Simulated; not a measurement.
**C2H3Cl3: a spread of methods and bases**

Aim: run C2H3Cl3 under a spread of inputs, and see what each costs and gives.

The runs use an electronic-structure code, Gaussian basis; the settings change from run to run.

## (1) The molecule

An earlier PBE0-D4 in a triple-zeta def2 set relaxation fixed the geometry.

SMILES `CC(Cl)(Cl)Cl`, 8 atoms, charge 0, spin multiplicity 1.

Atoms are counted from 1 here; the program's logs count them from 0.

Bond lengths: C1–C2 1.508 Å, C1–H6 1.090 Å, C1–H7 1.090 Å, C1–H8 1.090 Å, C2–Cl3 1.775 Å, C2–Cl4 1.775 Å, C2–Cl5 1.775 Å. Angles: C2–C1–H6 109.4°, C2–C1–H7 109.4°, C2–C1–H8 109.4°, H6–C1–H7 109.6°, H6–C1–H8 109.6°, H7–C1–H8 109.6°, C1–C2–Cl3 110.1°, C1–C2–Cl4 110.1°, C1–C2–Cl5 110.1°, Cl3–C2–Cl4 108.9°, Cl3–C2–Cl5 108.9°, Cl4–C2–Cl5 108.9°.

As a file:

```xyz
8
charge 0, multiplicity 1
C    -0.19203   -0.41259    0.70790
C     0.17036    0.30933   -0.56493
Cl   -0.22125    2.03458   -0.41947
Cl   -0.73598   -0.37178   -1.93082
Cl    1.90770    0.14036   -0.88762
H    -1.26009   -0.30156    0.89480
H     0.05299   -1.46976    0.60604
H     0.37041    0.01434    1.53821
```

## (2) r2SCANh/def2-TZVP

Set apart from the defaults: atoms shaken by 0.15 Å.

in.yaml reads:

```yaml
crystal:
  periodic: [false, false, false]
  atoms:
    - {symbol: C, position_ang: [-0.383353, -0.317450, 0.568248]}
    - {symbol: C, position_ang: [0.224230, 0.248940, -0.535916]}
    - {symbol: Cl, position_ang: [-0.246004, 2.196362, -0.180676]}
    - {symbol: Cl, position_ang: [-0.671456, -0.553649, -1.899050]}
    - {symbol: Cl, position_ang: [1.703646, 0.127430, -0.961303]}
    - {symbol: H, position_ang: [-1.060073, -0.519551, 0.749718]}
    - {symbol: H, position_ang: [-0.029503, -1.074751, 0.662422]}
    - {symbol: H, position_ang: [0.202375, 0.087492, 1.490807]}
basis:
  gaussian: {orbitals: def2-TZVP}
hamiltonian: {xc: {name: r2SCANh}}
```

Started as:

```sh
> dft run in.yaml --threads 4 --pin off --events-out ev --progress --plain --max-ram 10444MiB
```

Log:

```text
Functional definition: r2SCANh
  name "r2SCANh"
  cite "Bursch, Neugebauer, Ehlert & Grimme, J. Chem. Phys. 156, 134105 (2022) doi:10.1063/5.0086040"
  cite "Furness, Kaplan, Ning, Perdew & Sun, J. Phys. Chem. Lett. 11, 8208 (2020) doi:10.1021/acs.jpclett.0c02405"
  cite "Furness, Kaplan, Ning, Perdew & Sun, J. Phys. Chem. Lett. 11, 9248 (2020) doi:10.1021/acs.jpclett.0c03077"
  parent r2scan
  parameter a = 0.1
  parameter k0 = 0.174
  parameter k1 = 0.065
  parameter a1 = 4.9479
  exchange = (1 - a)*r2scan_x(k0 = k0, k1 = k1, a1 = a1) + a*exact_x
  correlation = r2scan_c
1260 factors; their error is unknown
mean field evaluation 1: about -39669.8515 eV, gradient 7.0e1 eV
mean field evaluation 2: about -39662.4555 eV, gradient 8.4e1 eV
mean field evaluation 4: about -39679.6752 eV, gradient 9.3e0 eV
mean field evaluation 8: about -39679.8741 eV, gradient 2.2e-1 eV
mean field evaluation 16: about -39679.9049 eV, gradient 4.7e-4 eV
mean field -39679.90485486 eV, -1458.2096074107 hartree, gradient 6.8e-5 eV, S^2 0.000000; 0 other end points of the search recorded, 0 dependent functions left out
reference -39679.90486333 eV, -1458.2096077217 hartree; 33, 33 occupied and 158, 158 virtual orbitals, 1260 factors
Total energy: -39679.90486333 eV, -1458.2096077217 hartree
```

Wall time 3.6 s (4 threads of Intel Xeon Platinum 8375C at 2.90GHz, shared host).

## (3) wB97M-V/6-31++G**

Options: multiplicity 3, atoms shaken by 0.15 Å.

in.yaml reads:

```yaml
crystal:
  periodic: [false, false, false]
  atoms:
    - {symbol: C, position_ang: [-0.307715, -0.366828, 0.666463]}
    - {symbol: C, position_ang: [0.248094, 0.456558, -0.700367]}
    - {symbol: Cl, position_ang: [-0.234661, 1.897788, -0.247428]}
    - {symbol: Cl, position_ang: [-0.622988, -0.153453, -1.971763]}
    - {symbol: Cl, position_ang: [2.125118, -0.184249, -1.047353]}
    - {symbol: H, position_ang: [-1.043719, -0.346681, 0.684255]}
    - {symbol: H, position_ang: [0.133859, -1.305882, 0.677751]}
    - {symbol: H, position_ang: [0.414720, 0.131968, 1.823302]}
basis:
  gaussian: {orbitals: "6-31++G**"}
magnetization: {spin_polarized: true, initial_magnetization: 2}
hamiltonian: {xc: {name: wB97M-V}}
output: {forces: true}
```

Same command.

Log, cut to the lines that bear on the results:

```text
Functional definition: wB97M-V
  name "wB97M-V"
  cite "Mardirossian & Head-Gordon, J. Chem. Phys. 144, 214110 (2016) doi:10.1063/1.4952647"
  cite "Becke, J. Chem. Phys. 107, 8554 (1997) doi:10.1063/1.475007"
  cite "Vydrov & Van Voorhis, J. Chem. Phys. 133, 244103 (2010) doi:10.1063/1.3521275"
  # Of w^i u^j: cxij and so on, Table III.
[...]
  gx(w, u) = 1 - cx + cx01*u + cx10*w
  gss(w, u) = css00 + css04*u^4 + css10*w + css20*w^2 + css43*w^4*u^3
  gos(w, u) = cos00 + cos10*w + (cos20 + cos21*u)*w^2 + (cos60 + cos61*u)*w^6
[...]
      + integral(e_c_pw_mod_opposite_spin*gos(b97_w_opposite, b97_u_opposite)) + vv10(b, c)
1096 factors; integrals over basis functions are off by at most 1.6e-3 eV
283 factors; integrals over basis functions are off by at most 1.9e-5 eV
[...]
mean field -39674.32571631 eV, -1458.0045778506 hartree, gradient 6.5e-9 eV, S^2 2.004375; 6 other end points of the search recorded, 0 dependent functions left out
[...]
reference -39674.32579614 eV, -1458.0045807842 hartree; 34, 32 occupied and 91, 93 virtual orbitals, 1096 factors
Total energy: -39674.32579614 eV, -1458.0045807842 hartree
Atom 0 at    -0.307715    -0.366828     0.666463 Å, force    42.335976     0.908868     1.078876 eV/Å
Atom 1 at     0.248094     0.456558    -0.700367 Å, force    -3.713582    -3.189601     4.482426 eV/Å
Atom 2 at    -0.234661     1.897788    -0.247428 Å, force    -1.085998     7.084902     0.846098 eV/Å
Atom 3 at    -0.622988    -0.153453    -1.971763 Å, force    -1.059316    -1.532212    -2.934067 eV/Å
Atom 4 at     2.125118    -0.184249    -1.047353 Å, force     4.222744    -1.526524    -0.769870 eV/Å
Atom 5 at    -1.043719    -0.346681     0.684255 Å, force   -38.299383     1.557132     1.323800 eV/Å
Atom 6 at     0.133859    -1.305882     0.677751 Å, force     0.332969    -2.129300    -0.230609 eV/Å
Atom 7 at     0.414720     0.131968     1.823302 Å, force    -2.733411    -1.173266    -3.796654 eV/Å
Dipole moment:    -0.152568    -0.130749     0.195113 e Å
```

It took 99 s on 4 threads of Intel Xeon Platinum 8375C at 2.90GHz, shared host; peak memory 0.85 GiB.

Largest force 42.359 eV/Å, dipole 1.35 D, ⟨S²⟩ 2.004.

## (4) r2SCANh/def2-SVP

Set apart from the defaults: high accuracy, the search for lower states set to off.

in.yaml reads:

```yaml
crystal:
  periodic: [false, false, false]
  atoms:
    - {symbol: C, position_ang: [-0.192030, -0.412592, 0.707900]}
    - {symbol: C, position_ang: [0.170359, 0.309331, -0.564933]}
    - {symbol: Cl, position_ang: [-0.221254, 2.034576, -0.419470]}
    - {symbol: Cl, position_ang: [-0.735983, -0.371785, -1.930824]}
    - {symbol: Cl, position_ang: [1.907705, 0.140361, -0.887623]}
    - {symbol: H, position_ang: [-1.260093, -0.301564, 0.894802]}
    - {symbol: H, position_ang: [0.052989, -1.469760, 0.606038]}
    - {symbol: H, position_ang: [0.370408, 0.014335, 1.538210]}
basis:
  gaussian: {orbitals: def2-SVP}
hamiltonian: {xc: {name: r2SCANh}}
accuracy: high
scf: {lower_state_search: off}
output: {forces: true}
```

The command is unchanged.

Log, cut to the lines that bear on the results:

```text
Functional definition: r2SCANh
  name "r2SCANh"
  cite "Bursch, Neugebauer, Ehlert & Grimme, J. Chem. Phys. 156, 134105 (2022) doi:10.1063/5.0086040"
  cite "Furness, Kaplan, Ning, Perdew & Sun, J. Phys. Chem. Lett. 11, 8208 (2020) doi:10.1021/acs.jpclett.0c02405"
  cite "Furness, Kaplan, Ning, Perdew & Sun, J. Phys. Chem. Lett. 11, 9248 (2020) doi:10.1021/acs.jpclett.0c03077"
  parent r2scan
[...]
2173 factors; integrals over basis functions are off by at most 3.9e-9 eV
[...]
mean field -39673.61704212 eV, -1457.9785345545 hartree, gradient 6.6e-8 eV, S^2 0.000000; 0 other end points of the search recorded, 0 dependent functions left out
[...]
reference -39673.61704259 eV, -1457.9785345719 hartree; 33, 33 occupied and 64, 64 virtual orbitals, 2173 factors
Total energy: -39673.61704259 eV, -1457.9785345719 hartree
Atom 0 at    -0.192030    -0.412592     0.707900 Å, force     0.029928     0.059684    -0.105443 eV/Å
Atom 1 at     0.170359     0.309331    -0.564933 Å, force    -0.039130    -0.078403     0.138137 eV/Å
Atom 2 at    -0.221254     2.034576    -0.419470 Å, force    -0.093861     0.352678     0.064613 eV/Å
Atom 3 at    -0.735983    -0.371785    -1.930824 Å, force    -0.204630    -0.165502    -0.260784 eV/Å
Atom 4 at     1.907705     0.140361    -0.887623 Å, force     0.364586    -0.055223    -0.036244 eV/Å
Atom 5 at    -1.260093    -0.301564     0.894802 Å, force    -0.240007     0.026297     0.039964 eV/Å
Atom 6 at     0.052989    -1.469760     0.606038 Å, force     0.055797    -0.237035    -0.025089 eV/Å
Atom 7 at     0.370408     0.014335     1.538210 Å, force     0.127319     0.097504     0.184845 eV/Å
Dipole moment:    -0.091941    -0.183116     0.322882 e Å
Checks for a lower state left out: stability, starts, cluster_reference, orbital_swaps, neighbouring_geometries, increment
```

Wall time 3.9 s (4 threads of Intel Xeon Platinum 8375C at 2.90GHz, shared host).

Largest force 0.371 eV/Å, dipole 1.84 D.

## (5) wPBEh/aug-cc-pVDZ

Options: multiplicity 3, restricted open-shell orbitals.

in.yaml: that of step 4 with these lines changed.

```diff
@@ -12,6 +12,4 @@
 basis:
-  gaussian: {orbitals: def2-SVP}
-hamiltonian: {xc: {name: r2SCANh}}
-accuracy: high
-scf: {lower_state_search: off}
-output: {forces: true}
+  gaussian: {orbitals: aug-cc-pVDZ}
+magnetization: {spin_polarized: false, initial_magnetization: 2}
+hamiltonian: {xc: {name: wPBEh}}
```

Same command.

Log, cut to the lines that bear on the results:

```text
Functional definition: wPBEh
  name "wPBEh"
  cite "Heyd, Scuseria & Ernzerhof, J. Chem. Phys. 118, 8207 (2003) doi:10.1063/1.1564060"
  cite "Krukau, Vydrov, Izmaylov & Scuseria, J. Chem. Phys. 125, 224106 (2006) doi:10.1063/1.2404663"
  cite "Heyd & Scuseria, J. Chem. Phys. 120, 7274 (2004) doi:10.1063/1.1668634"
  cite "Ernzerhof & Perdew, J. Chem. Phys. 109, 3313 (1998) doi:10.1063/1.476928"
  cite "Perdew, Burke & Ernzerhof, Phys. Rev. Lett. 77, 3865 (1996) doi:10.1103/PhysRevLett.77.3865"
  parent pbe
[...]
1527 factors; integrals over basis functions are off by at most 9.4e-4 eV
190 factors; integrals over basis functions are off by at most 5.9e-7 eV
[...]
mean field -39672.51509984 eV, -1457.9380389226 hartree, gradient 7.0e-6 eV, S^2 2.000000; 11 other end points of the search recorded, 0 dependent functions left out
reference -39672.51516507 eV, -1457.9380413196 hartree; 34, 32 occupied and 120, 122 virtual orbitals, 1527 factors
Total energy: -39672.51516507 eV, -1457.9380413196 hartree
```

Run time: 30 s. Hardware: 4 threads of Intel Xeon Platinum 8375C at 2.90GHz, shared host; peak memory 0.69 GiB.

## (6) PBEsol/STO-3G

Set apart from the defaults: atoms shaken by 0.15 Å, D3(BJ) with three-body dispersion, high accuracy.

in.yaml reads:

```yaml
crystal:
  periodic: [false, false, false]
  atoms:
    - {symbol: C, position_ang: [-0.164130, -0.456097, 0.843477]}
    - {symbol: C, position_ang: [-0.097631, 0.250435, -0.391813]}
    - {symbol: Cl, position_ang: [-0.286239, 1.983684, -0.173281]}
    - {symbol: Cl, position_ang: [-1.120351, -0.468510, -1.887057]}
    - {symbol: Cl, position_ang: [1.863098, 0.185169, -1.099674]}
    - {symbol: H, position_ang: [-1.411910, -0.211212, 1.025550]}
    - {symbol: H, position_ang: [0.319261, -1.393894, 0.808373]}
    - {symbol: H, position_ang: [0.438603, -0.038418, 1.575953]}
basis:
  gaussian: {orbitals: STO-3G}
hamiltonian: {xc: {name: PBEsol}, dispersion: d3bjatm}
accuracy: high
```

Same command.

Log:

```text
Functional definition: PBEsol
  name "PBEsol"
  cite "Perdew et al., Phys. Rev. Lett. 100, 136406 (2008) doi:10.1103/PhysRevLett.100.136406"
  cite "Perdew, Burke & Ernzerhof, Phys. Rev. Lett. 77, 3865 (1996) doi:10.1103/PhysRevLett.77.3865"
  parent pbesol
  exchange = pbesol_x
  correlation = pbesol_c
808 factors; integrals over basis functions are off by at most 3.1e-9 eV
mean field evaluation 1: about -39164.3350 eV, gradient 4.0e1 eV
mean field evaluation 2: about -39091.7979 eV, gradient 1.3e2 eV
mean field evaluation 4: about -39169.8583 eV, gradient 6.4e0 eV
mean field evaluation 8: about -39170.0412 eV, gradient 2.5e-1 eV
mean field evaluation 16: about -39170.0415 eV, gradient 8.4e-7 eV
mean field -39170.04153262 eV, -1439.4724759159 hartree, gradient 6.9e-8 eV, S^2 0.000000; 0 other end points of the search recorded, 0 dependent functions left out
reference -39170.04153482 eV, -1439.4724759971 hartree; 33, 33 occupied and 7, 7 virtual orbitals, 808 factors
Total energy: -39170.14003933 eV, -1439.4760959708 hartree
```

Wall time 1.1 s (4 threads of Intel Xeon Platinum 8375C at 2.90GHz, shared host).

(Continued in part 2 of 2.)
